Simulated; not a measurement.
For zinc-blende CdSe, LDA (PAW) gives:

* **equilibrium lattice constant a**: 6.008 Å
* **bulk modulus**: 58.0 GPa
* **band gap**: 0.41 eV
* **enthalpy of formation**: -0.546 eV/atom

Q: What does Hartree–Fock (plane waves, PAW) give for the same quantities?

A: 
- lattice constant a: 6.300 Å (grows by 4.9 %)
- bulk modulus: 47.3 GPa (falls by 18 %)
- band gap: 7.19 eV (grows by 6.78 eV)
- formation enthalpy: -1.224 eV/atom (moves by -0.678 eV/atom)

For comparison: lattice constant a 6.077 Å (measured, room temperature, no zero-point or thermal correction, our sources range from 6.052 to 6.084; as tabulated in arXiv:1206.3780); band gap 1.77 eV (measured, low temperature, zero-point motion not removed, our sources range from 1.75 to 1.90; as tabulated in arXiv:1206.3780).

Changes are worked out from the printed values.

Unless a cell is named, each level is at its own relaxed cell (LDA 27.10, Hartree–Fock 31.26 Å³/atom).

Spin–orbit coupling is included only where a level's name says +SOC; with heavier elements it mostly lowers gaps and can invert bands. Density-functional gaps are differences of (generalised) Kohn–Sham levels.

Caveats: the Hartree–Fock cell is over a tenth larger in volume than the measured one, which is the level's own overestimate. The program's density-functional and Hartree–Fock values are scalar-relativistic unless marked +SOC, with PAW data made under PBE.
